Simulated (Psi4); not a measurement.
# C6H6 (fulvene): B3LYP/6-31G(d) (Cartesian functions)

Aim: the vertical ionisation energy of C6H6 (fulvene) at B3LYP/6-31G* (Cartesian functions), from 2 runs. 

The calculation is run with Psi4 1.11.

1 further run of the same task is left out (set aside as unsound or not needed).

**Measured values to compare with.**

From NIST CCCBDB, for the gas: dipole moment 0.42 D.

The runs below are set against these values where they give the same quantity.

## Step 1: The system as given

C6H6: 12 atoms, total charge 0, spin state singlet. As SMILES, `C=C1C=CC=C1`. The shape is that of a PBE0-D4/def2-TZVP optimisation.

Bond lengths: C1–C2 1.336 Å, C2–C3 1.465 Å, C3–C4 1.346 Å, C4–C5 1.466 Å, C2–C6 1.465 Å, C5–C6 1.346 Å, C1–H7 1.084 Å, C1–H8 1.084 Å, C3–H9 1.081 Å, C4–H10 1.082 Å, C5–H11 1.082 Å, C6–H12 1.081 Å. Some angles: C1–C2–C3 126.8°, C1–C2–C6 126.8°, C3–C2–C6 106.3°, C2–C3–C4 107.8°, C3–C4–C5 109.0°, C4–C5–C6 109.0°, C2–C6–C5 107.8°, C2–C1–H7 121.3°, C2–C1–H8 121.3°, C2–C3–H9 124.6°.

## Step 2: The energy at B3LYP/6-31G(d) (Cartesian functions)

calc.py reads:

```python
import psi4

psi4.set_memory(1600000000)
psi4.set_num_threads(1)
psi4.core.set_output_file('psi4.out', False)

mol = psi4.geometry("""
C
C 1 1.336047
C 2 1.464752 1 126.8287
C 3 1.346037 2 107.78541 1 179.96819
C 4 1.466417 3 109.04265 2 0.0041
C 5 1.345999 4 109.04072 3 -0.00142
H 1 1.084226 2 121.33672 6 -0.00042
H 1 1.08432 7 117.32068 2 -179.98648
H 3 1.080512 4 127.64726 5 -179.99396
H 4 1.081752 3 126.40277 9 0.00257
H 5 1.081772 6 126.40885 2 179.99317
H 6 1.080614 5 127.64034 11 -0.01043
symmetry c1
no_reorient
no_com
""")

options = {'basis': '6-31G*', 'puream': False, 'e_convergence': 1e-09, 'd_convergence': 1e-08, 'scf_type': 'pk', 'dft_radial_points': 99, 'dft_spherical_points': 590}
psi4.set_options(options)

E, wfn = psi4.energy("b3lyp", molecule=mol, return_wfn=True)
print(f'b3lyp energy: {E:.10f} Eh')
```

Command:

```bash
$ python calc.py
```

psi4.out:

```text
[...]
  Running in c1 symmetry.
[...]
  Nuclear repulsion =  201.663544855809675
[...]
  Multiplicity = 1
[...]
  Nalpha       = 21
  Nbeta        = 21
[...]
    Number of basis functions: 102
[...]
   @RKS iter   1:  -231.84531762793333   -1.32117e-01   7.60040e-03 ADIIS/DIIS
[...]
   @RKS iter  12:  -232.19087357322704   -1.98952e-13   8.42307e-09 DIIS
[...]
    Orbital Energies [Eh]
    ---------------------
    Doubly Occupied:
       1A    -10.201163     2A    -10.195150     3A    -10.181609
       4A    -10.181284     5A    -10.174537     6A    -10.174528
       7A     -0.862207     8A     -0.754852     9A     -0.703682
      10A     -0.628425    11A     -0.539386    12A     -0.526756
      13A     -0.500220    14A     -0.438917    15A     -0.396979
      16A     -0.388530    17A     -0.365967    18A     -0.363703
      19A     -0.341099    20A     -0.254632    21A     -0.213152
[...]
  @RKS Final Energy:  -232.19087357322704
   => Energetics <=
    Nuclear Repulsion Energy =            201.6635448558096755
    One-Electron Energy =                -710.7023137822804983
    Two-Electron Energy =                 304.9801509457660131
    DFT Exchange-Correlation Energy =     -28.1322555925222382
    Empirical Dispersion Energy =           0.0000000000000000
    VV10 Nonlocal Energy =                  0.0000000000000000
    Total Energy =                       -232.1908735732270372
[...]
 Multipole Moments:
 ------------------------------------------------------------------------------------
     Multipole            Electronic (a.u.)      Nuclear  (a.u.)        Total (a.u.)
 ------------------------------------------------------------------------------------
 L = 1.  Multiply by 2.5417464519 to convert [e a0] to [Debye]
 Dipole X            :         -0.0004360            0.0004967            0.0000607
 Dipole Y            :         -0.0000377            0.0000546            0.0000169
 Dipole Z            :          0.9635091           -1.1860569           -0.2225478
 Magnitude           :                                                    0.2225478
[...]
```

The script printed:

```text
b3lyp energy: -232.1908735732 Eh
```

It took 36 s on 1 thread of Intel Xeon Platinum 8488C (Sapphire Rapids), shared host; peak memory 0.74 GiB.

## Step 3: The doublet cation at the same level

c6h6.inp reads:

```
memory 1.6 GB

molecule geom {
  1 2
  C     -0.818100    -1.597600     0.906600
  C     -0.269900    -0.537800     0.305500
  C      0.652900     0.430400     0.902600
  C      0.964800     1.337500    -0.041700
  C      0.261500     0.997400    -1.282700
  C     -0.471600    -0.113400    -1.081700
  H     -1.493400    -2.259800     0.376500
  H     -0.605400    -1.830200     1.944100
  H      1.002400     0.394600     1.924400
  H      1.624900     2.186300     0.076600
  H      0.333200     1.561600    -2.202900
  H     -1.104400    -0.624200    -1.793300
  units angstrom
  symmetry c1
  no_reorient
  no_com
}

set basis 6-31G*
set reference uks
set puream false
set e_convergence 1e-09
set d_convergence 1e-08
set scf_type pk
set dft_radial_points 99
set dft_spherical_points 590
set maxiter 100

energy('b3lyp')
```

Command:

```bash
$ psi4 c6h6.inp c6h6.out -n 1
```

c6h6.out:

```text
[...]
  Running in c1 symmetry.
[...]
  Nuclear repulsion =  201.663546874712381
[...]
  Multiplicity = 2
[...]
  Nalpha       = 21
  Nbeta        = 20
[...]
    Number of basis functions: 102
[...]
   @UKS iter   1:  -231.71468747728437   -1.48637e-03   5.58114e-03 ADIIS/DIIS
[...]
   @UKS iter  16:  -231.89401102880234   -2.98428e-12   7.61926e-09 DIIS
[...]
   @S^2 Observed:                7.593467012E-01
[...]
    Orbital Energies [Eh]
    ---------------------
    Alpha Occupied:
       1A    -10.446447     2A    -10.446438     3A    -10.430584
       4A    -10.430251     5A    -10.414855     6A    -10.413775
       7A     -1.116963     8A     -0.976895     9A     -0.964918
      10A     -0.853198    11A     -0.773542    12A     -0.767680
      13A     -0.717577    14A     -0.647292    15A     -0.638418
      16A     -0.621746    17A     -0.617718    18A     -0.596362
      19A     -0.566770    20A     -0.482965    21A     -0.475642
    Alpha Virtual:
      22A     -0.291445    23A     -0.159369    24A     -0.119124
      25A     -0.077030    26A     -0.050256    27A     -0.048933
[...]
  @UKS Final Energy:  -231.89401102880234
   => Energetics <=
    Nuclear Repulsion Energy =            201.6635468747123809
    One-Electron Energy =                -700.8636330273974409
    Two-Electron Energy =                 295.1868112773823327
    DFT Exchange-Correlation Energy =     -27.8807361534996510
    Empirical Dispersion Energy =           0.0000000000000000
    VV10 Nonlocal Energy =                  0.0000000000000000
    Total Energy =                       -231.8940110288023675
[...]
 Multipole Moments:
 ------------------------------------------------------------------------------------
     Multipole            Electronic (a.u.)      Nuclear  (a.u.)        Total (a.u.)
 ------------------------------------------------------------------------------------
 L = 1.  Multiply by 2.5417464519 to convert [e a0] to [Debye]
 Dipole X            :         -3.0930445            3.1651023            0.0720578
 Dipole Y            :         -4.6689312            4.7759048            0.1069737
 Dipole Z            :          2.6288065           -2.6890803           -0.0602738
 Magnitude           :                                                    0.1423679
[...]
```

Wall time 64 s (1 thread of Intel Xeon Platinum 8488C (Sapphire Rapids), shared host); peak memory 0.74 GiB.

## Step 4: What came out

Level: B3LYP/6-31G* (Cartesian functions).

| quantity | value |
| --- | --- |
| singlet C6H6: total energy | -232.19087 Eh |
| singlet C6H6: dipole moment | 0.57 D |
| singlet C6H6: HOMO energy | -5.80 eV |
| singlet C6H6: LUMO energy | -1.65 eV |
| singlet C6H6: HOMO–LUMO gap | 4.15 eV |
| doublet cation: total energy | -231.89401 Eh |
| doublet cation: HOMO energy (highest over α and β) | -12.82 eV |
| doublet cation: LUMO energy (lowest over α and β) | -10.35 eV |
| doublet cation: ⟨S²⟩ | 0.759 |
| vertical ionisation energy (to the doublet cation) | 8.078 eV |

The vertical ionisation energy comes to 8.08 eV (186 kcal/mol). The negative HOMO energy of the first species, 5.80 eV, lies 2.28 eV below that difference. At B3LYP/6-31G*: The measured dipole moment is 0.42 D (NIST CCCBDB); the computed value is 0.15 D (35 %) too high.
